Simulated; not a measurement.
# BH4+ (singlet): the correlation ladder at distance B1–H3 = 1.091 Å, aug-cc-pVDZ, part 2 of 2

Gaussian basis; aug-cc-pVDZ, core rule «outside noble gas», up to 1 orbitals frozen.

## Step 10: CASSCF and MRCISD+Q, 6 electrons in 8 orbitals

Input file in.yaml:

```yaml
crystal:
  periodic: [false, false, false]
  atoms:
    - {symbol: B, position_ang: [-0.000143, -0.005684, 0.005759]}
    - {symbol: H, position_ang: [-0.015726, 0.855741, 0.855593]}
    - {symbol: H, position_ang: [-0.019366, -0.771952, 0.782126]}
    - {symbol: H, position_ang: [0.021180, 0.844284, -0.855411]}
    - {symbol: H, position_ang: [0.015440, -0.867109, -0.844075]}
basis:
  gaussian: {orbitals: aug-cc-pVDZ}
total_charge: 1
correlation: {method: fic_mrcisd_q, electrons: outside_noble_gas, active_space: {window: {electrons: 6, orbitals: 8}, shells: [{species: B, l: s, shell: 2}, {species: B, l: p, shell: 2}, {species: H, l: s, shell: 1}]}}
```

Launch:

```sh
> dft run in.yaml --threads 2 --pin off --events-out ev --progress --plain --max-ram 31488MiB --backend cuda --devices 0, --max-vram 37GiB
```

Output, cut to the lines that bear on the results:

```text
Functional definition: HF
  name "HF"
  cite "Fock, Z. Phys. 61, 126 (1930) doi:10.1007/BF01340294"
  parent pbe
[...]
972 factors; integrals over basis functions are off by at most 2.3e-7 eV
[...]
mean field -722.39089654 eV, -26.5473757939 hartree, gradient 1.6e-6 eV, S^2 0.000000; 0 other end points of the search recorded, 0 dependent functions left out
reference -722.39089654 eV, -26.5473757939 hartree; 4, 4 occupied and 55, 55 virtual orbitals, 972 factors
state -724.35698747 eV, -26.6196283027 hartree
contracted CI cycle   1: correlation 0.00000000 eV, 0.0000000000 hartree, residual 1.09e1 eV
contracted CI cycle   2: correlation -1.65771280 eV, -0.0609198217 hartree, residual 2.51e0 eV
contracted CI cycle   3: correlation -1.73990503 eV, -0.0639403304 hartree, residual 6.22e-1 eV
contracted CI cycle   4: correlation -1.74526096 eV, -0.0641371574 hartree, residual 1.83e-1 eV
contracted CI cycle   5: correlation -1.74570996 eV, -0.0641536576 hartree, residual 5.23e-2 eV
contracted CI cycle   6: correlation -1.74574598 eV, -0.0641549814 hartree, residual 1.47e-2 eV
contracted CI cycle   7: correlation -1.74574861 eV, -0.0641550782 hartree, residual 4.44e-3 eV
contracted CI cycle   8: correlation -1.74574884 eV, -0.0641550866 hartree, residual 1.41e-3 eV
contracted CI cycle   9: correlation -1.74574886 eV, -0.0641550874 hartree, residual 4.24e-4 eV
state -724.35698747 eV, -26.6196283027 hartree; corrected -726.15689832 eV, -26.6857738064 hartree
Total energy: -726.15689832 eV, -26.6857738064 hartree
Checks for a lower state left out: starts, orbital_swaps
```

Wall time 4 s (1 × H100 (card shared with other runs) with 2 threads of AMD EPYC 7R13, shared host); peak host memory 0.81 GiB.

From the report: 846 determinants; active occupations 1.98, 1.96, 1.95, 0.07, 0.01, 0.01, 0.01, 0.01.

## Step 11: CASSCF and MRCISD+Q(relaxed), 6 electrons in 8 orbitals

in.yaml: that of step 10 with these lines changed.

```diff
@@ -11,2 +11,2 @@
 total_charge: 1
-correlation: {method: fic_mrcisd_q, electrons: outside_noble_gas, active_space: {window: {electrons: 6, orbitals: 8}, shells: [{species: B, l: s, shell: 2}, {species: B, l: p, shell: 2}, {species: H, l: s, shell: 1}]}}
+correlation: {method: fic_mrcisd_q_relaxed, electrons: outside_noble_gas, active_space: {window: {electrons: 6, orbitals: 8}, shells: [{species: B, l: s, shell: 2}, {species: B, l: p, shell: 2}, {species: H, l: s, shell: 1}]}}
```

Launched as before.

Output, cut to the lines that bear on the results:

```text
Functional definition: HF
  name "HF"
  cite "Fock, Z. Phys. 61, 126 (1930) doi:10.1007/BF01340294"
  parent pbe
[...]
972 factors; integrals over basis functions are off by at most 2.3e-7 eV
[...]
mean field -722.39089654 eV, -26.5473757939 hartree, gradient 1.6e-6 eV, S^2 0.000000; 0 other end points of the search recorded, 0 dependent functions left out
reference -722.39089654 eV, -26.5473757939 hartree; 4, 4 occupied and 55, 55 virtual orbitals, 972 factors
state -724.35698747 eV, -26.6196283027 hartree
contracted CI cycle   1: correlation -0.00000000 eV, -0.0000000000 hartree, residual 1.09e1 eV
contracted CI cycle   2: correlation -1.65771280 eV, -0.0609198217 hartree, residual 2.69e0 eV
contracted CI cycle   3: correlation -1.75330780 eV, -0.0644328733 hartree, residual 9.12e-1 eV
contracted CI cycle   4: correlation -1.76497357 eV, -0.0648615824 hartree, residual 4.01e-1 eV
contracted CI cycle   5: correlation -1.76722643 eV, -0.0649443734 hartree, residual 1.82e-1 eV
contracted CI cycle   6: correlation -1.76770087 eV, -0.0649618088 hartree, residual 7.42e-2 eV
contracted CI cycle   7: correlation -1.76777095 eV, -0.0649643840 hartree, residual 2.80e-2 eV
contracted CI cycle   8: correlation -1.76778026 eV, -0.0649647263 hartree, residual 1.03e-2 eV
contracted CI cycle   9: correlation -1.76778158 eV, -0.0649647747 hartree, residual 3.77e-3 eV
contracted CI cycle  10: correlation -1.76778177 eV, -0.0649647818 hartree, residual 1.61e-3 eV
contracted CI cycle  11: correlation -1.76778180 eV, -0.0649647831 hartree, residual 7.56e-4 eV
state -724.35698747 eV, -26.6196283027 hartree; corrected -726.18128335 eV, -26.6866699399 hartree
Total energy: -726.18128335 eV, -26.6866699399 hartree
Checks for a lower state left out: starts, orbital_swaps
```

It took 4.4 s on 1 × H100 (card shared with other runs) with 2 threads of AMD EPYC 7R13, shared host; peak host memory 0.82 GiB.

From the report: 846 determinants; active occupations 1.98, 1.96, 1.95, 0.07, 0.01, 0.01, 0.01, 0.01.

## Step 12: CASSCF and NEVPT2, 6 electrons in 8 orbitals

in.yaml: that of step 11 with these lines changed.

```diff
@@ -11,2 +11,2 @@
 total_charge: 1
-correlation: {method: fic_mrcisd_q_relaxed, electrons: outside_noble_gas, active_space: {window: {electrons: 6, orbitals: 8}, shells: [{species: B, l: s, shell: 2}, {species: B, l: p, shell: 2}, {species: H, l: s, shell: 1}]}}
+correlation: {method: sc_nevpt2, electrons: outside_noble_gas, active_space: {window: {electrons: 6, orbitals: 8}, shells: [{species: B, l: s, shell: 2}, {species: B, l: p, shell: 2}, {species: H, l: s, shell: 1}]}}
```

Launch:

```sh
> dft run in.yaml --threads 1 --pin off --events-out ev --progress --plain --max-ram 2624MiB --backend cpu
```

Output:

```text
Functional definition: HF
  name "HF"
  cite "Fock, Z. Phys. 61, 126 (1930) doi:10.1007/BF01340294"
  parent pbe
  exchange = exact_x
  correlation = 0
972 factors; integrals over basis functions are off by at most 2.3e-7 eV
mean field evaluation 1: about -721.8576 eV, gradient 1.3e1 eV
mean field evaluation 2: about -721.8563 eV, gradient 1.3e1 eV
mean field evaluation 4: about -722.3901 eV, gradient 4.3e-1 eV
mean field evaluation 8: about -722.3909 eV, gradient 1.3e-5 eV
mean field -722.39089655 eV, -26.5473757939 hartree, gradient 1.6e-6 eV, S^2 0.000000; 0 other end points of the search recorded, 0 dependent functions left out
reference -722.39089655 eV, -26.5473757939 hartree; 4, 4 occupied and 55, 55 virtual orbitals, 972 factors
state -724.35698747 eV, -26.6196283027 hartree
state -724.35698747 eV, -26.6196283027 hartree; corrected -725.67509433 eV, -26.6680678363 hartree
Total energy: -725.67509433 eV, -26.6680678363 hartree
Checks for a lower state left out: starts, orbital_swaps
```

Wall time 2.6 s (1 thread of AMD EPYC 7R13, shared host).

From the report: 846 determinants; active occupations 1.98, 1.96, 1.95, 0.07, 0.01, 0.01, 0.01, 0.01.

## Step 13: Full CI

in.yaml: that of step 12 with these lines changed.

```diff
@@ -11,2 +11,2 @@
 total_charge: 1
-correlation: {method: sc_nevpt2, electrons: outside_noble_gas, active_space: {window: {electrons: 6, orbitals: 8}, shells: [{species: B, l: s, shell: 2}, {species: B, l: p, shell: 2}, {species: H, l: s, shell: 1}]}}
+correlation: {method: fci, electrons: outside_noble_gas}
```

Launch:

```sh
> dft run in.yaml --threads 2 --pin off --events-out ev --progress --plain --max-ram 31488MiB --backend cuda --devices 0, --max-vram 37GiB
```

Output:

```text
Functional definition: HF
  name "HF"
  cite "Fock, Z. Phys. 61, 126 (1930) doi:10.1007/BF01340294"
  parent pbe
  exchange = exact_x
  correlation = 0
972 factors; integrals over basis functions are off by at most 2.3e-7 eV
mean field evaluation 1: about -721.8576 eV, gradient 1.3e1 eV
mean field evaluation 2: about -721.8563 eV, gradient 1.3e1 eV
mean field evaluation 4: about -722.3901 eV, gradient 4.3e-1 eV
mean field evaluation 8: about -722.3909 eV, gradient 1.3e-5 eV
mean field -722.39089654 eV, -26.5473757939 hartree, gradient 1.6e-6 eV, S^2 0.000000; 0 other end points of the search recorded, 0 dependent functions left out
1 core orbitals not correlated: weight in the atoms' cores, before any rotation towards them, 1.000 or more for the frozen orbitals, at most 0.000 for the correlated occupied ones
reference -722.39089654 eV, -26.5473757939 hartree; 3, 3 occupied and 55, 55 virtual orbitals, 972 factors
state -726.16252256 eV, -26.6859804934 hartree
Total energy: -726.16252256 eV, -26.6859804934 hartree
```

Run time: 13 s. Hardware: 1 × H100 (card shared with other runs) with 2 threads of AMD EPYC 7R13, shared host; peak host memory 1 GiB.

From the report: 240,117,056 determinants, symmetry A1.

## Step 14: How many determinants matter

Natural occupations of the FCI state about the gap (report; correlated orbitals 1 to 10): 1.965, 1.940, 1.933, 0.071, 0.014, 0.013, 0.012, 0.011, 0.009, 0.006. The count of effectively unpaired electrons, Σ n²(2 − n)², is 0.06; a single determinant of this spin has 0.

## Step 15: All levels against the top one

The yardstick is full CI for this spin, exact in this basis with these frozen cores. Rows without a time are mean-field rows or come out of runs for another level: lower rungs of the coupled-cluster runs, CASSCF and MRCISD of the multireference runs, or the Hartree-Fock search.

```csv
method,energy from the lowest RHF (meV),from FCI (meV),time
RHF,0.0,+3771.6,
RMP2,-2979.0,+792.6,
CISD,-3552.3,+219.3,1.4 s
RCCSD,-3673.0,+98.6,
RCCSD(T),-3751.3,+20.3,0.52 s
BCCD(T),-3751.3,+20.3,0.7 s
RCCSDT,-3766.6,+5.0,
RCCSDT(Q),-3770.7,+0.9,8.5 s
RCCSDTQ,-3771.5,+0.1,4.9 s (GPU)
CASSCF pair,-559.8,+3211.8,
NEVPT2 pair,-3053.9,+717.7,0.65 s
MRCISD pair,-3613.1,+158.5,
MRCISD+Q pair,-3789.9,-18.3,2.1 s (GPU)
CASSCF valence,-1966.1,+1805.5,
NEVPT2 valence,-3284.2,+487.4,2.6 s
MRCISD valence,-3711.8,+59.8,
MRCISD+Q valence,-3766.0,+5.6,4 s (GPU)
MRCISD+Q(relaxed) valence,-3790.4,-18.8,4.4 s (GPU)
FCI,-3771.6,0,13 s (GPU)
```

Some runs used a GPU and others CPU threads alone; cost is compared among the CPU runs only.

Among the levels timed on like hardware, those that no quicker one beats, quickest first: RCCSD(T) (0.52 s, +20.3 meV); BCCD(T) (0.7 s, +20.3 meV); RCCSDT(Q) (8.5 s, +0.9 meV).

## Step 16: Results

What follows sums up all 2 parts.

```
                         quantity                                                                                                      value
          FCI from the RHF energy                                                                                                 -3.7716 eV
                    RMP2 from FCI                                                                                                 +792.6 meV
                   RCCSD from FCI                                                                                                  +98.6 meV
                RCCSD(T) from FCI                                                                                                  +20.3 meV
               RCCSDT(Q) from FCI                                                                                                   +0.9 meV
             NEVPT2 pair from FCI                                                                                                 +717.7 meV
           MRCISD+Q pair from FCI                                                                                                  -18.3 meV
          NEVPT2 valence from FCI                                                                                                 +487.4 meV
levels within 1 kcal/mol (43 meV)  RCCSD(T), BCCD(T), RCCSDT, RCCSDT(Q), RCCSDTQ, MRCISD+Q pair, MRCISD+Q valence, MRCISD+Q(relaxed) valence
                    T1 diagnostic                                                                                                      0.007
   effectively unpaired electrons                                                                                                       0.06
```

What this shows: RCCSD(T) lands +20.3 meV from the yardstick (0.5 % of the correlation energy). MRCISD+Q pair, MRCISD+Q(relaxed) valence fall below full CI: the +Q correction isn't variational, and the cores differ from full CI's. One determinant dominates. Of the multireference levels listed MRCISD+Q valence comes nearest in total energy (+5.6 meV), which doesn't show that its space is the better one. These misses are within one basis, not against nature.

RCCSDT(Q) reaches 0.9 meV from the reference in 8.5 s; the quickest level in the cost chart, RCCSD(T), takes 0.52 s and misses by 20.3 meV.
